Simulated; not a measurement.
Enthalpy of formation of some cubic alkali halides

Method: PBE-D4 (unnamed code, plane waves, PAW). The runs behind RbCl, NaI, KI and KCl warned that an interatomic distance lies near a switch of the dispersion term, which can move a relaxed cell. References are measured values at room or unstated temperature, uncorrected unless marked, so that the deviations hold thermal and zero-point effects besides the level's error.

Values in eV/atom.

```csv
solid,reference,PBE-D4,deviation (eV/atom)
rock-salt RbCl,-2.26,-2.041,+0.219
rock-salt NaI,-1.492,-1.270,+0.222
rock-salt LiCl,-2.12,-1.957,+0.163
rock-salt KI,-1.699,-1.454,+0.245
CsCl-type CsCl,-2.295,-2.067,+0.228
rock-salt KCl,-2.263,-2.059,+0.204
```

Over these 6 solids the mean deviation is +0.213 eV/atom, the mean absolute deviation 0.213 eV/atom (median 0.220 eV/atom), and the worst case rock-salt KI at +0.245 eV/atom; the value is too high in 6 of 6 cases.

Spin–orbit coupling is left out, also for the solids with elements from indium on (rock-salt NaI, rock-salt KI, CsCl-type CsCl); its size isn't shown.

Formation is from the elements' reference phases, gases as molecules.

Differences are worked out from the printed values.

The solid named is at each level's own relaxed cell; a reference phase can be a single point on another level's cell. The unnamed code's density-functional and Hartree–Fock values are scalar-relativistic unless marked +SOC, with PAW data made under PBE.

Not in this set, of the alkali halides with a reference value in our tables and a result at some level: 3 for no value at PBE-D4 (not run, a failed fit, an unstable or unbound cell, or a value held back for tests); 3 for a doubt noted on the run at PBE-D4; 3 for a reference of another kind, counted apart. These can be a level's best or worst cases. At least 2 more with a reference value are held back for tests. Solids without a released value at any level aren't counted. Sums of energies from LAMMPS, tight-binding programs and other DFT programs aren't taken. Layered and molecular crystals are counted apart.

References as tabulated in Zhang et al. (2018), doi:10.1038/s41524-018-0065-z; NASA TM-4513; Wang et al. (2021), doi:10.1038/s41598-021-94550-5; Friedrich et al. (2018), arXiv:1811.08952.
